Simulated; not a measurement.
# PH− (quartet): one geometry, many settings at distance P1–H2 = 1.945 Å

What do other methods and options give for PH− (quartet) at this geometry, and how long do they take?

The runs use an electronic-structure code, Gaussian basis; the settings change from run to run.

15 further runs of the same task are left out: 14 that didn't finish, 1 set aside as unsound or not needed.

## Step 1: The geometry

The geometry derives from a PBE0/def2-TZVPD stationary point (not a proven minimum). One bond is set to the value named and the two fragments are kept rigid.

2 atoms, charge -1, spin multiplicity 4.

Atoms are counted from 1 here; the program's logs count them from 0.

No contacts short enough for the rule that draws bonds.

Coordinates:

```xyz
2
charge -1, multiplicity 4
P     0.0000    0.0000    0.0000
H     0.0000    0.0000    1.9450
```

## Step 2: NEVPT4(SD)(5,5)/6-31++G**

in.yaml

```yaml
crystal:
  periodic: [false, false, false]
  atoms:
    - {symbol: P, position_ang: [0.000000, 0.000000, 0.000000]}
    - {symbol: H, position_ang: [0.000000, 0.000000, 1.945000]}
basis:
  gaussian: {orbitals: "6-31++G**"}
total_charge: -1
magnetization: {spin_polarized: false, initial_magnetization: 3}
correlation: {method: fic_nevpt4_sd, electrons: outside_noble_gas, active_space: {window: {electrons: 5, orbitals: 5}}}
```

Started as:

```
$ dft run in.yaml --threads 1 --pin off --events-out ev --progress --plain --max-ram 2393MiB
```

What it wrote:

```text
Functional definition: HF
  name "HF"
  cite "Fock, Z. Phys. 61, 126 (1930) doi:10.1007/BF01340294"
  parent pbe
  exchange = exact_x
  correlation = 0
249 factors; integrals over basis functions are off by at most 1.7e-3 eV
mean field evaluation 1: about -9280.9834 eV, gradient 1.7e1 eV
mean field evaluation 2: about -9281.1626 eV, gradient 1.7e1 eV
mean field evaluation 4: about -9284.0997 eV, gradient 1.8e0 eV
mean field evaluation 8: about -9284.1913 eV, gradient 2.8e-1 eV
mean field evaluation 16: about -9284.1939 eV, gradient 1.8e-6 eV
mean field -9284.19392104 eV, -341.1878335456 hartree, gradient 2.4e-6 eV, S^2 3.750000; 1 other end points of the search recorded, 0 dependent functions left out
reference -9284.19392104 eV, -341.1878335456 hartree; 10, 7 occupied and 19, 22 virtual orbitals, 249 factors
state -9284.68600566 eV, -341.2059173217 hartree
state -9284.68600566 eV, -341.2059173217 hartree; corrected -9287.22667635 eV, -341.2992852475 hartree
Total energy: -9287.22667635 eV, -341.2992852475 hartree
```

Run time: 0.48 s. Hardware: 1 thread of Arm Neoverse V2, shared host.

From the report: 11 determinants; active occupations 1.95, 1.00, 1.00, 1.00, 0.05.

## Step 3: MRCISD+Q(relaxed)(5,4)/6-31++G**

Edit in.yaml of step 2 so:

```diff
@@ -9,2 +9,2 @@
 magnetization: {spin_polarized: false, initial_magnetization: 3}
-correlation: {method: fic_nevpt4_sd, electrons: outside_noble_gas, active_space: {window: {electrons: 5, orbitals: 5}}}
+correlation: {method: fic_mrcisd_q_relaxed, electrons: outside_noble_gas, active_space: {window: {electrons: 5, orbitals: 4}, states: [{multiplicity: 4, weights: [1, 1]}]}}
```

Launched as before.

What it wrote:

```text
Functional definition: HF
  name "HF"
  cite "Fock, Z. Phys. 61, 126 (1930) doi:10.1007/BF01340294"
  parent pbe
  exchange = exact_x
  correlation = 0
428 factors; integrals over basis functions are off by at most 2.0e-7 eV
mean field evaluation 1: about -9280.9832 eV, gradient 1.7e1 eV
mean field evaluation 2: about -9281.1628 eV, gradient 1.7e1 eV
mean field evaluation 4: about -9284.0995 eV, gradient 1.8e0 eV
mean field evaluation 8: about -9284.1913 eV, gradient 2.8e-1 eV
mean field evaluation 16: about -9284.1940 eV, gradient 1.8e-6 eV
a density is far from that of the atoms, so the factors are made again for it
436 factors; integrals over basis functions are off by at most 2.1e-7 eV
mean field evaluation 32: about -9284.1280 eV, gradient 6.5e-1 eV
mean field -9284.19401845 eV, -341.1878371251 hartree, gradient 2.5e-6 eV, S^2 3.750000; 2 other end points of the search recorded, 0 dependent functions left out
reference -9284.19401845 eV, -341.1878371251 hartree; 10, 7 occupied and 19, 22 virtual orbitals, 436 factors
state -9283.95069521 eV, -341.1788951610 hartree
state -9282.09448934 eV, -341.1106808535 hartree
contracted CI cycle   1: correlation 0.00000000 eV, 0.0000000000 hartree, residual 1.21e1 eV
contracted CI cycle   2: correlation -2.84064537 eV, -0.1043917918 hartree, residual 1.98e0 eV
contracted CI cycle   3: correlation -2.95239862 eV, -0.1084986482 hartree, residual 8.09e-1 eV
contracted CI cycle   4: correlation -2.97468889 eV, -0.1093178003 hartree, residual 3.22e-1 eV
contracted CI cycle   5: correlation -2.97919678 eV, -0.1094834624 hartree, residual 1.09e-1 eV
contracted CI cycle   6: correlation -2.97953940 eV, -0.1094960532 hartree, residual 3.51e-2 eV
contracted CI cycle   7: correlation -2.97957922 eV, -0.1094975166 hartree, residual 1.55e-2 eV
contracted CI cycle   8: correlation -2.97958518 eV, -0.1094977358 hartree, residual 5.21e-3 eV
contracted CI cycle   9: correlation -2.97958580 eV, -0.1094977585 hartree, residual 1.44e-3 eV
contracted CI cycle  10: correlation -2.97958587 eV, -0.1094977610 hartree, residual 4.90e-4 eV
contracted CI cycle  11: correlation -2.97958587 eV, -0.1094977613 hartree, residual 1.97e-4 eV
state -9283.95069521 eV, -341.1788951610 hartree; corrected -9287.24086256 eV, -341.2998065813 hartree
contracted CI cycle   1: correlation 0.00000000 eV, 0.0000000000 hartree, residual 1.14e1 eV
contracted CI cycle   2: correlation -2.64800816 eV, -0.0973125051 hartree, residual 1.73e0 eV
contracted CI cycle   3: correlation -2.73206994 eV, -0.1004017185 hartree, residual 4.71e-1 eV
contracted CI cycle   4: correlation -2.74029730 eV, -0.1007040685 hartree, residual 2.10e-1 eV
contracted CI cycle   5: correlation -2.74152027 eV, -0.1007490117 hartree, residual 7.20e-2 eV
contracted CI cycle   6: correlation -2.74164764 eV, -0.1007536924 hartree, residual 2.33e-2 eV
contracted CI cycle   7: correlation -2.74166583 eV, -0.1007543609 hartree, residual 1.08e-2 eV
contracted CI cycle   8: correlation -2.74166926 eV, -0.1007544869 hartree, residual 4.41e-3 eV
contracted CI cycle   9: correlation -2.74166982 eV, -0.1007545077 hartree, residual 1.60e-3 eV
contracted CI cycle  10: correlation -2.74166992 eV, -0.1007545111 hartree, residual 6.25e-4 eV
state -9282.09448934 eV, -341.1106808535 hartree; corrected -9285.06185539 eV, -341.2197295444 hartree
Total energy: -9286.15135897 eV, -341.2597680629 hartree
```

Run time: 0.69 s. Hardware: 1 thread of Arm Neoverse V2, shared host.

From the report: 2 determinants; active occupations (of the averaged states) 1.50, 1.50, 1.00, 1.00.

## Step 4: NEVPT2(3,8)/6-31++G**

in.yaml

```yaml
crystal:
  periodic: [false, false, false]
  atoms:
    - {symbol: P, position_ang: [0.000000, 0.000000, 0.000000]}
    - {symbol: H, position_ang: [0.000000, 0.000000, 1.945000]}
basis:
  gaussian: {orbitals: "6-31++G**"}
total_charge: -1
magnetization: {spin_polarized: false, initial_magnetization: 3}
correlation: {method: sc_nevpt2, electrons: outside_noble_gas, active_space: {window: {electrons: 3, orbitals: 8}}}
accuracy: high
scf: {lower_state_search: off}
output: {forces: true}
```

Same command.

What it wrote:

```text
Functional definition: HF
  name "HF"
  cite "Fock, Z. Phys. 61, 126 (1930) doi:10.1007/BF01340294"
  parent pbe
  exchange = exact_x
  correlation = 0
these checks for a lower state are left out or cut short: stability, starts, cluster_reference, orbital_swaps, neighbouring_geometries, increment
442 factors; integrals over basis functions are off by at most 4.1e-9 eV
mean field evaluation 1: about -9280.9789 eV, gradient 1.7e1 eV
mean field evaluation 2: about -9281.1649 eV, gradient 1.7e1 eV
mean field evaluation 4: about -9284.0963 eV, gradient 1.8e0 eV
mean field evaluation 8: about -9284.1912 eV, gradient 2.8e-1 eV
mean field evaluation 16: about -9284.1940 eV, gradient 1.1e-8 eV
mean field -9284.19401846 eV, -341.1878371256 hartree, gradient 3.2e-8 eV, S^2 3.750000; 0 other end points of the search recorded, 0 dependent functions left out
reference -9284.19401846 eV, -341.1878371256 hartree; 10, 7 occupied and 19, 22 virtual orbitals, 442 factors
state -9284.42225203 eV, -341.1962245547 hartree
state -9284.42225203 eV, -341.1962245547 hartree; corrected -9286.59517347 eV, -341.2760779448 hartree
the calculation of the forces begins
Total energy: -9286.59517347 eV, -341.2760779448 hartree
Atom 0 at     0.000000     0.000000     0.000000 Å, force    -0.000000    -0.000000     0.778643 eV/Å
Atom 1 at     0.000000     0.000000     1.945000 Å, force     0.000000     0.000000    -0.778643 eV/Å
Dipole moment:     0.000000    -0.000000    -0.690344 e Å
Checks for a lower state left out: stability, starts, cluster_reference, orbital_swaps, neighbouring_geometries, increment
```

Run time: 0.66 s. Hardware: 1 thread of Arm Neoverse V2, shared host.

From the report: 17 determinants; active occupations 1.00, 1.00, 1.00, 0.00, 0.00, 0.00, 0.00, 0.00.

## Step 5: CCSD(T)/6-31G*

in.yaml

```yaml
crystal:
  periodic: [false, false, false]
  atoms:
    - {symbol: P, position_ang: [0.000000, 0.000000, 0.000000]}
    - {symbol: H, position_ang: [0.000000, 0.000000, 1.945000]}
basis:
  gaussian: {orbitals: "6-31G*"}
total_charge: -1
magnetization: {spin_polarized: false, initial_magnetization: 3}
hamiltonian: {xc: {name: r2SCAN}}
correlation: {method: ccsd_t, electrons: outside_noble_gas, diis_vectors: 2}
```

Launched as before.

What it wrote:

```text
Functional definition: r2SCAN
  name "r2SCAN"
  cite "Furness, Kaplan, Ning, Perdew & Sun, J. Phys. Chem. Lett. 11, 8208 (2020) doi:10.1021/acs.jpclett.0c02405"
  cite "Furness, Kaplan, Ning, Perdew & Sun, J. Phys. Chem. Lett. 11, 9248 (2020) doi:10.1021/acs.jpclett.0c03077"
  parent r2scan
  parameter k0 = 0.174
  parameter k1 = 0.065
  parameter a1 = 4.9479
  exchange = r2scan_x(k0 = k0, k1 = k1, a1 = a1)
  correlation = r2scan_c
197 factors; integrals over basis functions are off by at most 5.8e-4 eV
mean field evaluation 1: about -9298.1609 eV, gradient 1.3e1 eV
mean field evaluation 2: about -9298.1618 eV, gradient 1.3e1 eV
mean field evaluation 4: about -9299.4087 eV, gradient 5.4e-1 eV
mean field evaluation 8: about -9299.4101 eV, gradient 7.2e-3 eV
mean field evaluation 16: about -9297.0228 eV, gradient 8.6e0 eV
mean field -9299.41007407 eV, -341.7470168554 hartree, gradient 1.0e-6 eV, S^2 3.750000; 0 other end points of the search recorded, 0 dependent functions left out
5 core orbitals not correlated: weight in the atoms' cores, before any rotation towards them, 1.000 or more for the frozen orbitals, at most 0.000 for the correlated occupied ones
reference -9283.21808036 eV, -341.1519720621 hartree; 5, 2 occupied and 11, 14 virtual orbitals, 197 factors
second order -1.98747157 eV of doubles, -0.09219989 eV of singles
cycle   1  -2.42185873 eV  change   -3.4e-1 eV  update   4.3e-2
cycle   2  -2.52963093 eV  change   -1.1e-1 eV  update   1.3e-2
cycle   3  -2.53332191 eV  change   -3.7e-3 eV  update   3.0e-3
cycle   4  -2.53344476 eV  change   -1.2e-4 eV  update   9.9e-4
cycle   5  -2.53334390 eV  change    1.0e-4 eV  update   3.6e-4
cycle   6  -2.53337995 eV  change   -3.6e-5 eV  update   8.5e-5
cycle   7  -2.53340400 eV  change   -2.4e-5 eV  update   3.2e-5
cycle   8  -2.53341909 eV  change   -1.5e-5 eV  update   1.1e-5
cycle   9  -2.53342329 eV  change   -4.2e-6 eV  update   4.0e-6
perturbative correction -0.04657547 eV, -0.0017116168 hartree
Total energy: -9285.79807912 eV, -341.2467852677 hartree
```

Wall time 0.9 s (1 thread of Arm Neoverse V2, shared host).

From the report: correlation -2.5800 eV; T1 0.013; largest double amplitude 0.04. The orbitals are Kohn-Sham ones, so correlation energy and T1 don't compare with those on Hartree-Fock orbitals.

## Step 6: NEVPT4(SD)(5,8)/6-31++G**

in.yaml

```yaml
crystal:
  periodic: [false, false, false]
  atoms:
    - {symbol: P, position_ang: [0.000000, 0.000000, 0.000000]}
    - {symbol: H, position_ang: [0.000000, 0.000000, 1.945000]}
basis:
  gaussian: {orbitals: "6-31++G**"}
total_charge: -1
magnetization: {spin_polarized: false, initial_magnetization: 3}
correlation: {method: fic_nevpt4_sd, electrons: outside_noble_gas, active_space: {window: {electrons: 5, orbitals: 8}, states: [{multiplicity: 4, weights: [0.5, 1, 0.5]}], root: 2}}
accuracy: high
```

Same command.

What it wrote:

```text
Functional definition: HF
  name "HF"
  cite "Fock, Z. Phys. 61, 126 (1930) doi:10.1007/BF01340294"
  parent pbe
  exchange = exact_x
  correlation = 0
442 factors; integrals over basis functions are off by at most 4.1e-9 eV
mean field evaluation 1: about -9280.9789 eV, gradient 1.7e1 eV
mean field evaluation 2: about -9281.1649 eV, gradient 1.7e1 eV
mean field evaluation 4: about -9284.0963 eV, gradient 1.8e0 eV
mean field evaluation 8: about -9284.1912 eV, gradient 2.8e-1 eV
mean field evaluation 16: about -9284.1940 eV, gradient 1.1e-8 eV
mean field -9284.19401846 eV, -341.1878371256 hartree, gradient 3.2e-8 eV, S^2 3.750000; 1 other end points of the search recorded, 0 dependent functions left out
reference -9284.19401846 eV, -341.1878371256 hartree; 10, 7 occupied and 19, 22 virtual orbitals, 442 factors
state -9284.82283073 eV, -341.2109455503 hartree
state -9283.27969534 eV, -341.1542363708 hartree
state -9283.06497076 eV, -341.1463453879 hartree
state -9284.82283073 eV, -341.2109455503 hartree; corrected -9287.22696517 eV, -341.2992958616 hartree
state -9283.27969534 eV, -341.1542363708 hartree; corrected -9285.58717485 eV, -341.2390346788 hartree
state -9283.06497076 eV, -341.1463453879 hartree; corrected -9285.29240052 eV, -341.2282019217 hartree
Total energy: -9285.29240052 eV, -341.2282019217 hartree
```

Wall time 5.5 s (1 thread of Arm Neoverse V2, shared host).

From the report: 280 determinants; active occupations (of the averaged states) 1.89, 1.00, 1.00, 0.50, 0.31, 0.25, 0.05, 0.00.

## Step 7: The runs in one table

Where basis and cores are those of an earlier FCI/6-31++G** run (-9287.2834 eV), and the state is the same kind, the miss against it is given.

```
                                                    level         correlated  functions  energy (eV)  from FCI (meV)    time
                                NEVPT4(SD)(5,5)/6-31++G**  outside noble gas         29   -9287.2267            56.7  0.48 s
MRCISD+Q(relaxed)(5,4)/6-31++G** (mean of several states)  outside noble gas         29   -9286.1514                  0.69 s
                                    NEVPT2(3,8)/6-31++G**  outside noble gas         29   -9286.5952           688.2  0.66 s
                      CCSD(T)/6-31G* (on r2SCAN orbitals)  outside noble gas         21   -9285.7981                   0.9 s
 NEVPT4(SD)(5,8)/6-31++G** (excited root 2 of an average)  outside noble gas         29   -9285.2924                   5.5 s
```

## Step 8: Outcome

```
quantity                                                            value
    runs                                                                5
quickest                                NEVPT4(SD)(5,5)/6-31++G**, 0.48 s
 slowest  NEVPT4(SD)(5,8)/6-31++G** (excited root 2 of an average), 5.5 s
```

What this shows: Total energies in different bases, with other cores or another treatment of relativity can't be set against each other. NEVPT4(SD)(5,8)/6-31++G** (excited root 2 of an average) took 12 times as long as NEVPT4(SD)(5,5)/6-31++G**; the jobs differ in more than the method. Among the correlated runs with a miss given, it spans +57 to +688 meV.
